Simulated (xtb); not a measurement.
xtb input (GFN1-xTB):

```bash
xtb mol.xyz --gfn 1 --sp --chrg 1 --uhf 1
```
mol.xyz:
```
7

C     -0.69272317     0.11838624    -0.00471318
N      0.69817852    -0.11549684    -0.01936428
H     -1.22204869    -0.63877871    -0.58426364
H     -0.91948182     1.14289724    -0.30190122
H     -1.04052385     0.01034810     1.04968316
H      1.08188890    -1.05423543    -0.13393290
H      1.36925485     0.63792927     0.13424367
```

Output:

```
-----------------------------------------------------------
     |                   =====================                   |
     |                           x T B                           |
     |                   =====================                   |
     |                         S. Grimme                         |
     |          Mulliken Center for Theoretical Chemistry        |
     |                    University of Bonn                     |
      -----------------------------------------------------------

   xtb is free software: you can redistribute it and/or modify it under
   the terms of the GNU Lesser General Public License as published by
   the Free Software Foundation, either version 3 of the License, or
   (at your option) any later version.

   xtb is distributed in the hope that it will be useful,
   but WITHOUT ANY WARRANTY; without even the implied warranty of
   MERCHANTABILITY or FITNESS FOR A PARTICULAR PURPOSE.  See the
   GNU Lesser General Public License for more details.

   Cite this work as:
   * C. Bannwarth, E. Caldeweyher, S. Ehlert, A. Hansen, P. Pracht,
     J. Seibert, S. Spicher, S. Grimme, WIREs Comput. Mol. Sci., 2020, 11,
     e01493. DOI: 10.1002/wcms.1493

   for GFN2-xTB:
   * C. Bannwarth, S. Ehlert and S. Grimme., J. Chem. Theory Comput., 2019,
     15, 1652-1671. DOI: 10.1021/acs.jctc.8b01176
   for GFN1-xTB:
   * S. Grimme, C. Bannwarth, P. Shushkov, J. Chem. Theory Comput., 2017,
     13, 1989-2009. DOI: 10.1021/acs.jctc.7b00118
   for GFN0-xTB:
   * P. Pracht, E. Caldeweyher, S. Ehlert, S. Grimme, ChemRxiv, 2019, preprint.
     DOI: 10.26434/chemrxiv.8326202.v1
   for GFN-FF:
   * S. Spicher and S. Grimme, Angew. Chem. Int. Ed., 2020, 59, 15665-15673.
     DOI: 10.1002/anie.202004239

   for ALPB and GBSA implicit solvation:
   * S. Ehlert, M. Stahn, S. Spicher, S. Grimme, J. Chem. Theory Comput.,
     2021, 17, 4250-4261. DOI: 10.1021/acs.jctc.1c00471

   for ddCOSMO and CPCM-X implicit solvation:
   * M. Stahn, S. Ehlert, S. Grimme, J. Phys. Chem. A,
     2023, XX, XXXX-XXXX. DOI: 10.1021/acs.jpca.3c04382

   for DFT-D4:
   * E. Caldeweyher, C. Bannwarth and S. Grimme, J. Chem. Phys., 2017,
     147, 034112. DOI: 10.1063/1.4993215
   * E. Caldeweyher, S. Ehlert, A. Hansen, H. Neugebauer, S. Spicher,
     C. Bannwarth and S. Grimme, J. Chem. Phys., 2019, 150, 154122.
     DOI: 10.1063/1.5090222
   * E. Caldeweyher, J.-M. Mewes, S. Ehlert and S. Grimme, Phys. Chem. Chem. Phys.
     2020, 22, 8499-8512. DOI: 10.1039/D0CP00502A

   for sTDA-xTB:
   * S. Grimme and C. Bannwarth, J. Chem. Phys., 2016, 145, 054103.
     DOI: 10.1063/1.4959605

   in the mass-spec context:
   * V. Asgeirsson, C. Bauer and S. Grimme, Chem. Sci., 2017, 8, 4879.
     DOI: 10.1039/c7sc00601b
   * J. Koopman and S. Grimme, ACS Omega 2019, 4, 12, 15120-15133.
     DOI: 10.1021/acsomega.9b02011

   for metadynamics refer to:
   * S. Grimme, J. Chem. Theory Comput., 2019, 155, 2847-2862
     DOI: 10.1021/acs.jctc.9b00143

   for SPH calculations refer to:
   * S. Spicher and S. Grimme, J. Chem. Theory Comput., 2021, 17, 1701-1714
     DOI: 10.1021/acs.jctc.0c01306

   for ONIOM refer to:
   * C. Plett, A. Katbashev, S. Ehlert, S. Grimme, M. Bursch,
     Phys. Chem. Chem. Phys., 2023, 25, 17860-17868. DOI: 10.1039/D3CP02178E

   for DIPRO refer to:
   * J. Kohn, N. Gildemeister, S. Grimme, D. Fazzi, A. Hansen,
     J. Chem. Phys., 2023, just accepted.

   for PTB refer to:
   * S. Grimme, M. Mueller, A. Hansen, J. Chem. Phys., 2023, 158, 124111.
     DOI: 10.1063/5.0137838

   with help from (in alphabetical order)
   P. Atkinson, C. Bannwarth, F. Bohle, G. Brandenburg, E. Caldeweyher
   M. Checinski, S. Dohm, S. Ehlert, S. Ehrlich, I. Gerasimov, C. Hölzer
   A. Katbashev, J. Kohn, J. Koopman, C. Lavigne, S. Lehtola, F. März, M. Müller,
   F. Musil, H. Neugebauer, J. Pisarek, C. Plett, P. Pracht, F. Pultar,
   J. Seibert, P. Shushkov, S. Spicher, M. Stahn, M. Steiner, T. Strunk,
   J. Stückrath, T. Rose, and J. Unsleber

   ID    Z sym.   atoms
    1    6 C      1
    2    7 N      2
    3    1 H      3-7

           -------------------------------------------------
          |                Calculation Setup                |
           -------------------------------------------------

           -------------------------------------------------
          |                 G F N 1 - x T B                 |
           -------------------------------------------------

        Reference                      10.1021/acs.jctc.7b00118
      * Hamiltonian:
        H0-scaling (s, p, d)           1.850000    2.250000    2.000000
        zeta-weighting                 0.000000
      * Dispersion:
        s8                             2.400000
        a1                             0.630000
        a2                             5.000000
        s9                             0.000000
      * Repulsion:
        kExp                           1.500000
        rExp                           1.000000
      * Coulomb:
        alpha                          2.000000
        third order                    atomic
        anisotropic                    false
      * Halogen bond correction:
        rad-scale                      1.300000
        damping                        0.440000

          ...................................................
          :                      SETUP                      :
          :.................................................:
          :  # basis functions                  18          :
          :  # atomic orbitals                  18          :
          :  # shells                           14          :
          :  # electrons                        13          :
          :  # halogen bonds                     0          :
          :  max. iterations                   250          :
          :  Hamiltonian                  GFN1-xTB          :
          :  restarted?                      false          :
          :  GBSA solvation                  false          :
          :  PC potential                    false          :
          :  electronic temp.          300.0000000     K    :
          :  accuracy                    1.0000000          :
          :  -> integral cutoff          0.2500000E+02      :
          :  -> integral neglect         0.1000000E-07      :
          :  -> SCF convergence          0.1000000E-05 Eh   :
          :  -> wf. convergence          0.2000000E-04 e    :
          :  Broyden damping             0.4000000          :
          :  net charge                          1          :
          :  unpaired electrons                  1          :
          ...................................................

 iter      E             dE          RMSdq      gap      omega  full diag
   1     -7.5183498 -0.751835E+01  0.625E+00    6.65       0.0  T
   2     -7.5536733 -0.353235E-01  0.355E+00    8.32       1.0  T
   3     -7.5543418 -0.668428E-03  0.120E+00    8.53       1.0  T
   4     -7.5543760 -0.342787E-04  0.107E-01    8.53       1.0  T
   5     -7.5544101 -0.340731E-04  0.124E-02    8.50       3.0  T
   6     -7.5544105 -0.424070E-06  0.794E-03    8.50       4.8  T
   7     -7.5544109 -0.352314E-06  0.642E-04    8.50      58.8  T
   8     -7.5544109 -0.287668E-08  0.123E-04    8.50     308.3  T
   9     -7.5544109 -0.137886E-09  0.184E-05    8.50    2058.3  T

   *** convergence criteria satisfied after 9 iterations ***

         #    Occupation            Energy/Eh            Energy/eV
      -------------------------------------------------------------
         1        2.0000           -1.0686574             -29.0796
         2        2.0000           -0.9128402             -24.8396
         3        2.0000           -0.8727686             -23.7492
         4        2.0000           -0.8271613             -22.5082
         5        2.0000           -0.8133985             -22.1337
         6        2.0000           -0.7719299             -21.0053
         7        1.0000           -0.6990680             -19.0226 (HOMO)
         8                         -0.3867817             -10.5249 (LUMO)
         9                         -0.3838851             -10.4460
        10                         -0.3431101              -9.3365
        11                         -0.3173416              -8.6353
        12                         -0.2978449              -8.1048
       ...                                ...                  ...
        18                          0.1572353               4.2786
      -------------------------------------------------------------
                  HL-Gap            0.3122863 Eh            8.4977 eV
             Fermi-level           -0.6392119 Eh          -17.3938 eV

 SCC (total)                   0 d,  0 h,  0 min,  0.006 sec
 SCC setup                      ...        0 min,  0.000 sec (  2.352%)
 Dispersion                     ...        0 min,  0.000 sec (  1.035%)
 classical contributions        ...        0 min,  0.000 sec (  0.518%)
 integral evaluation            ...        0 min,  0.001 sec ( 20.510%)
 iterations                     ...        0 min,  0.002 sec ( 35.119%)
 molecular gradient             ...        0 min,  0.002 sec ( 35.244%)
 printout                       ...        0 min,  0.000 sec (  4.831%)

         :::::::::::::::::::::::::::::::::::::::::::::::::::::
         ::                     SUMMARY                     ::
         :::::::::::::::::::::::::::::::::::::::::::::::::::::
         :: total energy              -7.460857170711 Eh    ::
         :: gradient norm              0.019980562668 Eh/a0 ::
         :: HOMO-LUMO gap              8.497744060178 eV    ::
         ::.................................................::
         :: SCC energy                -7.554410895392 Eh    ::
         :: -> electrostatic           0.134955407193 Eh    ::
         :: repulsion energy           0.094607857134 Eh    ::
         :: dispersion energy         -0.001054132453 Eh    ::
         :: halogen bond corr.         0.000000000000 Eh    ::
         :: add. restraining           0.000000000000 Eh    ::
         :: total charge               1.000000000000 e     ::
         :::::::::::::::::::::::::::::::::::::::::::::::::::::

           -------------------------------------------------
          |                Property Printout                |
           -------------------------------------------------

    * Orbital Energies and Occupations

         #    Occupation            Energy/Eh            Energy/eV
      -------------------------------------------------------------
         1        2.0000           -1.0686574             -29.0796
         2        2.0000           -0.9128402             -24.8396
         3        2.0000           -0.8727686             -23.7492
         4        2.0000           -0.8271613             -22.5082
         5        2.0000           -0.8133985             -22.1337
         6        2.0000           -0.7719299             -21.0053
         7        1.0000           -0.6990680             -19.0226 (HOMO)
         8                         -0.3867817             -10.5249 (LUMO)
         9                         -0.3838851             -10.4460
        10                         -0.3431101              -9.3365
        11                         -0.3173416              -8.6353
        12                         -0.2978449              -8.1048
        13                         -0.1248642              -3.3977
        14                         -0.0471623              -1.2834
        15                         -0.0440953              -1.1999
        16                          0.0908616               2.4725
        17                          0.1426106               3.8806
        18                          0.1572353               4.2786
      -------------------------------------------------------------
Note: The following floating-point exceptions are signalling: IEEE_DENORMAL
normal termination of xtb
                  HL-Gap            0.3122863 Eh            8.4977 eV
             Fermi-level           -0.6392119 Eh          -17.3938 eV

  Mulliken/CM5 charges         n(s)   n(p)   n(d)
     1C     0.08415 -0.00056   1.013  2.903  0.000
     2N    -0.15832 -0.61972   1.482  3.677  0.000
     3H     0.13475  0.19582   0.865  0.000  0.000
     4H     0.13475  0.19582   0.865  0.000  0.000
     5H     0.18684  0.24588   0.813  0.000  0.000
     6H     0.30892  0.49137   0.691  0.000  0.000
     7H     0.30892  0.49137   0.691  0.000  0.000

Wiberg/Mayer (AO) data.
largest (>0.10) Wiberg bond orders for each atom

 ---------------------------------------------------------------------------
     #   Z sym  total        # sym  WBO       # sym  WBO       # sym  WBO
 ---------------------------------------------------------------------------
     1   6 C    3.903 --     2 N    1.194     4 H    0.938     3 H    0.938
                             5 H    0.814
     2   7 N    3.127 --     1 C    1.194     6 H    0.881     7 H    0.881
                             5 H    0.122
     3   1 H    0.980 --     1 C    0.938
     4   1 H    0.980 --     1 C    0.938
     5   1 H    0.950 --     1 C    0.814     2 N    0.122
     6   1 H    0.906 --     2 N    0.881
     7   1 H    0.906 --     2 N    0.881
 ---------------------------------------------------------------------------

Topologies differ in total number of bonds
Writing topology from bond orders to xtbtopo.mol

 dipole moment from electron density (au)
     X       Y       Z
   0.4077  -0.0992   0.1890  total (Debye):    1.170

           -------------------------------------------------
          | TOTAL ENERGY               -7.460857170711 Eh   |
          | GRADIENT NORM               0.019980562668 Eh/α |
          | HOMO-LUMO GAP               8.497744060178 eV   |
           -------------------------------------------------

------------------------------------------------------------------------
------------------------------------------------------------------------
 total:
 SCF:
```
